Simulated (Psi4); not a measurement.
# CH2S (SMILES C=S), step by step

Wanted: a structure relaxation (wB97X-D/6-31G**), then the harmonic vibrations of CH2S. The job is set up through an ASE script.

Program for the calculation: Psi4 1.11.

**What was measured.**

NIST CCCBDB quotes, for the gas: dipole moment 1.65 D.

The results are compared with them further down.

## Step 1: Starting point

CH2S: 4 atoms, total charge 0, spin state singlet. As SMILES, `C=S`. Geometry: relaxed at PBE0-D4/def2-TZVP. The run starts from this shape.

Bond lengths: C1–S2 1.599 Å, C1–H3 1.090 Å, C1–H4 1.090 Å. Angles: S2–C1–H3 122.2°, S2–C1–H4 122.2°, H3–C1–H4 115.6°.

## Step 2: A structure relaxation at wB97X-D/6-31G(d,p) (density fitting, Cartesian functions) (run 1)

ch2s.xyz

```xyz
4
CH2S
C     -0.096100    -0.033540    -0.040190
S      1.308390     0.456540     0.547110
H     -0.972060    -0.177290     0.593080
H     -0.240220    -0.245710    -1.100000
```

ch2s_ase.py

```python
import numpy as np
from ase.calculators.psi4 import Psi4
from ase.io import read
from ase.optimize import BFGS

atoms = read('ch2s.xyz')
calc = Psi4(atoms=atoms, method='wb97x-d', basis='6-31G**', memory='1600MB', num_threads=1, charge=0, multiplicity=1, label='psi4-calc', reference='rks')
atoms.calc = calc

opt = BFGS(atoms)
done = opt.run(fmax=0.01, steps=60)
print('converged:', done)
for s, p in zip(atoms.symbols, atoms.positions):
    print(f'{s:2s} {p[0]:12.6f} {p[1]:12.6f} {p[2]:12.6f}')
```

Run with:

```sh
$ python ch2s_ase.py
```

psi4-calc.dat:

```text
[...]
  Running in c1 symmetry.
[...]
  Nuclear repulsion =   44.781245731992627
[...]
  Multiplicity = 1
[...]
  Nalpha       = 12
  Nbeta        = 12
[...]
    Number of basis functions: 44
[...]
   @DF-RKS iter   1:  -437.39986778112933   -4.18422e-01   4.77018e-03 DIIS/ADIIS
[...]
   @DF-RKS iter  10:  -437.42706524472436   -2.55795e-12   3.40583e-09 DIIS
[...]
    Orbital Energies [Eh]
    ---------------------
    Doubly Occupied:
       1A    -89.042907     2A    -10.377365     3A     -8.063891
       4A     -6.013026     5A     -6.012030     6A     -6.002945
       7A     -0.901934     8A     -0.697335     9A     -0.554881
      10A     -0.480328    11A     -0.402352    12A     -0.311971
[...]
  @DF-RKS Final Energy:  -437.42706524472436
   => Energetics <=
    Nuclear Repulsion Energy =             44.7812457319926267
    One-Electron Energy =                -690.9930346049911805
    Two-Electron Energy =                 231.6771006805216757
    DFT Exchange-Correlation Energy =     -22.8921512713282240
    Empirical Dispersion Energy =          -0.0002257809192207
    VV10 Nonlocal Energy =                  0.0000000000000000
    Total Energy =                       -437.4270652447243037
[...]
 Multipole Moments:
 ------------------------------------------------------------------------------------
     Multipole            Electronic (a.u.)      Nuclear  (a.u.)        Total (a.u.)
 ------------------------------------------------------------------------------------
 L = 1.  Multiply by 2.5417464519 to convert [e a0] to [Debye]
 Dipole X            :          2.0674459           -2.7445901           -0.6771442
 Dipole Y            :          0.7213977           -0.9576744           -0.2362768
 Dipole Z            :          0.8645122           -1.1476631           -0.2831509
 Magnitude           :                                                    0.7710548
[...]
  -Total Gradient:
     Atom            X                  Y                   Z
    ------   -----------------  -----------------  -----------------
       1       -0.000058707178    -0.000020757628    -0.000024650519
       2       -0.000011812859    -0.000004031836    -0.000004808411
       3       -0.000111808712    -0.000008020994     0.000143989325
       4        0.000027653542    -0.000021149593    -0.000179207729
[...]
```

The script printed:

```text
Step     Time          Energy          fmax
BFGS:    0 hh:mm:ss   -11902.994314        0.509687
BFGS:    1 hh:mm:ss   -11902.996044        0.267785
BFGS:    2 hh:mm:ss   -11902.996674        0.040233
BFGS:    3 hh:mm:ss   -11902.996726        0.021700
BFGS:    4 hh:mm:ss   -11902.996728        0.010282
BFGS:    5 hh:mm:ss   -11902.996730        0.009388
converged: True
C     -0.098508    -0.034374    -0.041193
S      1.315454     0.459003     0.550062
H     -0.974457    -0.177900     0.593490
H     -0.241581    -0.246416    -1.101984
```

It took 20 s on 1 thread of Intel Xeon Platinum 8259CL at 2.50GHz (Skylake/Cascade Lake), shared host; peak memory 0.38 GiB.

Step by step:

```csv
step,energy from the first frame kept (eV),largest force (eV/Å)
0,0.0000,0.5097
1,-0.0017,0.2678
2,-0.0024,0.0402
3,-0.0024,0.0217
4,-0.0024,0.0103
5,-0.0024,0.0094
```

After the run. Bond lengths: C1–S2 1.610 Å, C1–H3 1.091 Å, C1–H4 1.091 Å. Angles: S2–C1–H3 122.1°, S2–C1–H4 122.1°, H3–C1–H4 115.8°.

## Step 3: Vibrational wavenumbers at wB97X-D/6-31G(d,p) (density fitting, Cartesian functions) (run 2)

ch2s.sdf

```

     RDKit          3D

  4  3  0  0  0  0  0  0  0  0999 V2000
   -0.1027   -0.0358   -0.0429 C   0  0  0  0  0  0  0  0  0  0  0  0
    1.3113    0.4575    0.5483 S   0  0  0  0  0  0  0  0  0  0  0  0
   -0.9787   -0.1794    0.5917 H   0  0  0  0  0  0  0  0  0  0  0  0
   -0.2458   -0.2479   -1.1037 H   0  0  0  0  0  0  0  0  0  0  0  0
  2  1  2  0
  3  1  1  0
  4  1  1  0
M  END
$$$$
```

run_ase.py

```python
import numpy as np
from ase.calculators.psi4 import Psi4
from ase.io import read
from ase.vibrations import Vibrations

atoms = read('ch2s.sdf')
calc = Psi4(atoms=atoms, method='wb97x-d', basis='6-31G**', memory='1600MB', num_threads=1, charge=0, multiplicity=1, label='calc')
atoms.calc = calc

vib = Vibrations(atoms, delta=0.005)
vib.run()
vib.summary()
```

Run with:

```sh
$ python run_ase.py
```

calc.dat:

```text
[...]
  Running in c1 symmetry.
[...]
  Nuclear repulsion =   44.800193135000178
[...]
  Multiplicity = 1
[...]
  Nalpha       = 12
  Nbeta        = 12
[...]
    Number of basis functions: 44
[...]
   @DF-RKS iter   1:  -437.39979319216479   -4.16564e-01   4.78162e-03 DIIS/ADIIS
[...]
   @DF-RKS iter  10:  -437.42705159490731   -3.01270e-12   3.44670e-09 DIIS
[...]
    Orbital Energies [Eh]
    ---------------------
    Doubly Occupied:
       1A    -89.042888     2A    -10.376898     3A     -8.063873
       4A     -6.013011     5A     -6.012010     6A     -6.002924
       7A     -0.902073     8A     -0.697859     9A     -0.555342
      10A     -0.480402    11A     -0.402349    12A     -0.311983
[...]
  @DF-RKS Final Energy:  -437.42705159490731
   => Energetics <=
    Nuclear Repulsion Energy =             44.8001931350001783
    One-Electron Energy =                -691.0287015819667431
    Two-Electron Energy =                 231.6951763231461427
    DFT Exchange-Correlation Energy =     -22.8934953306498272
    Empirical Dispersion Energy =          -0.0002241404370900
    VV10 Nonlocal Energy =                  0.0000000000000000
    Total Energy =                       -437.4270515949073115
[...]
 Multipole Moments:
 ------------------------------------------------------------------------------------
     Multipole            Electronic (a.u.)      Nuclear  (a.u.)        Total (a.u.)
 ------------------------------------------------------------------------------------
 L = 1.  Multiply by 2.5417464519 to convert [e a0] to [Debye]
 Dipole X            :          2.0670744           -2.7447095           -0.6776351
 Dipole Y            :          0.7209255           -0.9576932           -0.2367678
 Dipole Z            :          0.8594820           -1.1431950           -0.2837129
 Magnitude           :                                                    0.7718428
[...]
  -Total Gradient:
     Atom            X                  Y                   Z
    ------   -----------------  -----------------  -----------------
       1       -0.000266600401    -0.000500873992    -0.003092402967
       2       -0.000057403551    -0.000038818510    -0.000012159538
       3       -0.000151516905    -0.000069280265     0.000020364916
       4        0.000319424207     0.000551595337     0.003021586438
[...]
```

On the terminal:

```text
---------------------
  #    meV     cm^-1
---------------------
  0    0.9i      7.1i
  1    0.6i      5.0i
  2    0.3i      2.2i
  3    0.6       4.8
  4    1.9      15.4
  5    6.4      51.6
  6  127.7    1029.6
  7  131.4    1059.5
  8  138.8    1119.4
  9  189.4    1527.6
 10  385.0    3105.0
 11  396.6    3198.5
---------------------
Zero-point energy: 0.689 eV
```

Wall time 78 s (1 thread of Intel Xeon Platinum 8259CL at 2.50GHz (Skylake/Cascade Lake), shared host); peak memory 0.62 GiB.

## Step 4: Summary of results

| quantity | value |
| --- | --- |
| run 1, wB97X-D/6-31G**: total energy at the end | -437.42707 Eh |
| run 1, wB97X-D/6-31G**: dipole moment | 1.96 D |
| run 1, wB97X-D/6-31G**: HOMO energy | -8.49 eV |
| run 1, wB97X-D/6-31G**: LUMO energy | -0.57 eV |
| run 1, wB97X-D/6-31G**: HOMO–LUMO gap | 7.92 eV |
| run 1, wB97X-D/6-31G**: dispersion energy | -0.59 kJ/mol |

**Reading.** The optimisation (run 1, wB97X-D/6-31G**) took 5 steps and changed the energy by -0.002 eV. Experiment gives 1.65 D for the dipole moment (NIST CCCBDB), so the computed value is 0.31 D (19 %) too high.
